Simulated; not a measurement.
According to DFT-LDA with PAW potentials, Nb in the bcc (W type) structure (Im-3m) relaxes to a = 3.248 Å.

Electronic character: metallic (no gap).

The bulk modulus is 188 GPa. The relaxed-ion elastic constants in GPa are C11 = 276, C12 = 148, C44 = 10.7. The elastic constants imply a Debye temperature near 215 K.

Measured, for comparison: a (Å) 3.294 [static lattice; 0 K; as given in Daniel Mejia-Rodriguez, S. B. Trickey, Physical review. B. (2018), arXiv:1807.09216] against 3.248; B₀ (GPa) 173 [static lattice; 0 K; as given in Daniel Mejia-Rodriguez, S. B. Trickey, Physical review. B. (2018), arXiv:1807.09216] against 188; C11 (GPa) 253 [0 K or low temperature; 4 K; as given in Rui Wang, Xiaoxiao Ma, Linfeng Zhang et al., Physical Review Materials (2022), arXiv:2209.12322] against 276. The calculation is for a static lattice.

The cell was relaxed with LDA under the symmetry of its start. The run is not spin-polarised. As this level gives no gap, shear constants depend on the k-mesh and smearing (Fermi–Dirac, 0.1 eV here). Scalar-relativistic: spin–orbit coupling is off unless named, which matters more the heavier the elements.

Potentials: the earlier of the program's two PAW sets. The files were generated under PBE; for other functionals the program regenerates the frozen cores, and for LDA and PBEsol the local potential too.
